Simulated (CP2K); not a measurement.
**PM3 run of C2H4O (acetaldehyde)**

What is the vertical electron affinity of C2H4O (acetaldehyde) at PM3? 

Program for the calculation: CP2K 2026.2.

3 further runs of the same task are left out: 3 that didn't finish.

**What was measured.**

NIST CCCBDB quotes, for the gas: dipole moment 2.69 D.

How close the calculation comes is told below.

**1. The structure to begin with**

The species is C2H4O (7 atoms), meant as a singlet with charge 0. SMILES: `CC=O`. The shape is that of a PBE0-D4/def2-TZVP optimisation.

Bond lengths: C1–C2 1.494 Å, C2–O3 1.200 Å, C1–H4 1.095 Å, C1–H5 1.089 Å, C1–H6 1.095 Å, C2–H7 1.113 Å. Angles: C1–C2–O3 124.8°, C1–C2–H7 115.0°, O3–C2–H7 120.2°, C2–C1–H4 109.4°, C2–C1–H5 110.9°, C2–C1–H6 109.4°, H4–C1–H5 110.2°, H4–C1–H6 106.5°, H5–C1–H6 110.2°.

**2. The energy at PM3**

molecule.xyz

```xyz
7

C     -0.499870     0.318980    -0.256180
C      0.667960    -0.423170     0.307880
O      1.559240    -0.892950    -0.343730
H     -1.426940    -0.181110     0.041630
H     -0.436060     0.378160    -1.341720
H     -0.535360     1.324010     0.176110
H      0.671030    -0.523920     1.416030
```

qs.inp

```
&GLOBAL
    PROJECT qs
    RUN_TYPE ENERGY
    PRINT_LEVEL MEDIUM
&END

&FORCE_EVAL
    METHOD Quickstep
    &DFT
        CHARGE 0
        MULTIPLICITY 1
        &QS
            METHOD PM3
            EPS_DEFAULT 1.0E-10
            &SE
                &COULOMB
                    CUTOFF [angstrom] 50
                    RC_RANGE [angstrom] 0
                &END
                &EXCHANGE
                    CUTOFF [angstrom] 50
                    RC_RANGE [angstrom] 0
                &END
            &END
        &END
        &POISSON
            PERIODIC NONE
            POISSON_SOLVER ANALYTIC
        &END
        &SCF
            SCF_GUESS ATOMIC
            EPS_SCF 1.0E-07
            MAX_SCF 100
            ADDED_MOS 4
            &DIAGONALIZATION
                ALGORITHM STANDARD
            &END
            &MIXING
                METHOD DIRECT_P_MIXING
                ALPHA 0.4
            &END
        &END
        &PRINT
            &MOMENTS
                PERIODIC F
                REFERENCE COM
                MAX_MOMENT 1
            &END
            &MO ON
                ENERGIES T
                OCCUPATION_NUMBERS T
                NDIGITS 6
                &EACH
                    QS_SCF 0
                &END
                ADD_LAST NUMERIC
            &END
            &HIRSHFELD OFF
            &END
        &END
    &END
    &SUBSYS
        &CELL
            ABC [angstrom] 11 10.2 10.8
            PERIODIC NONE
        &END
        &TOPOLOGY
            COORD_FILE_NAME molecule.xyz
            COORD_FILE_FORMAT XYZ
            &CENTER_COORDINATES
            &END
        &END
    &END
&END
```

Run with:

```
OMP_NUM_THREADS=1 cp2k.psmp -i qs.inp > qs.out 2>&1
```

What it wrote:

```text
CP2K| version string:                                       CP2K version 2026.2
[...]
 GLOBAL| Method name                                                        CP2K
[...]
 GLOBAL| Run type                                                         ENERGY
[...]
                             - Atoms:                                          7
[...]
                             - Spherical basis functions:                     16
[...]
 Number of electrons:                                                         18
[...]
     1 P_Mix/Diag. 0.40E+00    0.0     0.85626821       -16.8728042985 -1.69E+01
[...]
    20 DIIS/Diag.  0.25E-07    0.0     0.00000008       -21.7715297720 -1.78E-14
  *** SCF run converged in    20 steps ***
  Core-core repulsion energy [eV]:                            896.56846902113750
  Core Hamiltonian energy [eV]:                              -926.57881711294465
  Two-electron integral energy [eV]:                        -1124.84621135813609
  Electronic energy [eV]:                                   -1489.00192279201269
  Total energy [eV]:                                         -592.43345377087519
  Atomic reference energy [eV]:                               590.53645487273172
  Heat of formation [kcal/mol]:                               -43.74583729367205
[...]
 SE_DIPOLE| Moment [Debye]          1.92883649      -1.03739093      -1.17793974
 SE_DIPOLE| Derivative [a.u.]       0.00000000       0.00000000       0.00000000
 ENERGY| Total FORCE_EVAL ( QS ) energy [hartree]            -21.771529772019832
[...]
```

Run time: 0.2 s. Hardware: 1 thread of Arm Neoverse V2, shared host.

**3. The doublet anion, same level**

molecule.xyz is that of step 2.

job.inp

```
&GLOBAL
 PROJECT_NAME job
 RUN_TYPE ENERGY
 PRINT_LEVEL MEDIUM
&END GLOBAL
&FORCE_EVAL
 METHOD Quickstep
 &DFT
  CHARGE -1
  MULTIPLICITY 2
  UKS T
  &QS
   METHOD PM3
   EPS_DEFAULT 1.0E-10
   &SE
    &COULOMB
     CUTOFF [angstrom] 50
     RC_RANGE [angstrom] 0
    &END COULOMB
    &EXCHANGE
     CUTOFF [angstrom] 50
     RC_RANGE [angstrom] 0
    &END EXCHANGE
   &END SE
  &END QS
  &POISSON
   PERIODIC NONE
   POISSON_SOLVER ANALYTIC
  &END POISSON
  &SCF
   SCF_GUESS ATOMIC
   EPS_SCF 1.0E-07
   MAX_SCF 100
   ADDED_MOS 4
   &DIAGONALIZATION
    ALGORITHM STANDARD
   &END DIAGONALIZATION
   &MIXING
    METHOD DIRECT_P_MIXING
    ALPHA 0.4
   &END MIXING
  &END SCF
  &PRINT
   &MOMENTS
    PERIODIC F
    REFERENCE COM
    MAX_MOMENT 1
   &END MOMENTS
   &MO ON
    ENERGIES T
    OCCUPATION_NUMBERS T
    NDIGITS 6
    &EACH
     QS_SCF 0
    &END EACH
    ADD_LAST NUMERIC
   &END MO
   &HIRSHFELD OFF
   &END HIRSHFELD
  &END PRINT
 &END DFT
 &SUBSYS
  &CELL
   ABC [angstrom] 11 10.2 10.8
   PERIODIC NONE
  &END CELL
  &TOPOLOGY
   COORD_FILE_NAME molecule.xyz
   COORD_FILE_FORMAT XYZ
   &CENTER_COORDINATES
   &END CENTER_COORDINATES
  &END TOPOLOGY
 &END SUBSYS
&END FORCE_EVAL
```

Run with:

```
OMP_NUM_THREADS=1 cp2k.psmp job.inp > job.out
```

What it wrote:

```text
CP2K| version string:                                       CP2K version 2026.2
[...]
 GLOBAL| Method name                                                        CP2K
[...]
 GLOBAL| Run type                                                         ENERGY
[...]
                             - Atoms:                                          7
[...]
                             - Spherical basis functions:                     16
[...]
 Number of electrons:                                                         10
[...]
     1 P_Mix/Diag. 0.40E+00    0.0     0.42661614       -17.0803739573 -1.71E+01
[...]
    23 DIIS/Diag.  0.67E-07    0.0     0.00000007       -21.7468398835 -2.06E-13
  *** SCF run converged in    23 steps ***
  Core-core repulsion energy [eV]:                            896.56846902113750
  Core Hamiltonian energy [eV]:                              -962.15652954465907
  Two-electron integral energy [eV]:                        -1052.34709442856365
  Electronic energy [eV]:                                   -1488.33007675894100
  Total energy [eV]:                                         -591.76160773780339
  Atomic reference energy [eV]:                               590.53645487273172
  Heat of formation [kcal/mol]:                               -28.25269848482983
[...]
 SE_DIPOLE| Moment [Debye]          2.59739145      -1.52363671      -0.16820660
 SE_DIPOLE| Derivative [a.u.]       0.00000000       0.00000000       0.00000000
 ENERGY| Total FORCE_EVAL ( QS ) energy [hartree]            -21.746839883530022
[...]
```

Wall time 0.22 s (1 thread of Arm Neoverse V2, shared host).

**4. What came out**

At PM3:

| quantity | value |
| --- | --- |
| singlet C2H4O: total energy | -21.77153 Eh |
| singlet C2H4O: dipole moment | 2.49 D |
| singlet C2H4O: HOMO energy | -10.67 eV |
| singlet C2H4O: LUMO energy | 0.88 eV |
| singlet C2H4O: HOMO–LUMO gap | 11.55 eV |
| singlet C2H4O: heat of formation | -43.7 kcal/mol |
| doublet anion: total energy | -21.74684 Eh |
| doublet anion: HOMO energy (highest over α and β) | 0.47 eV |
| doublet anion: LUMO energy (lowest over α and β) | 9.50 eV |
| doublet anion: heat of formation | -28.3 kcal/mol |
| vertical electron affinity (to the doublet anion) | -0.672 eV |

What this shows: The anion lies 0.67 eV (15.5 kcal/mol) above the neutral: the electron isn't bound at this level. Experiment gives 2.69 D for the dipole moment (NIST CCCBDB), so the computed value is 0.20 D (8 %) too low. The HOMO (doublet anion) lies at positive energy, 0.47 eV: the electron is unbound at this level or held by a compact basis; values depend on the basis.
